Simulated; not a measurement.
With DFT-PBE with PAW potentials, W in the bcc (W type) structure (Im-3m) relaxes to a = 3.184 Å.

Electronic character: metallic (no gap).

Measured, for comparison: a (Å) 3.160 [static lattice; 0 K; as given in Daniel Mejia-Rodriguez, S. B. Trickey, Physical review. B. (2018), arXiv:1807.09216] against 3.184. The calculation is for a static lattice.

The cell was relaxed with PBE under the symmetry of its start. The run is not spin-polarised. Spin–orbit coupling is left out wherever it is not named.

Potentials: the later of the program's two PAW sets.
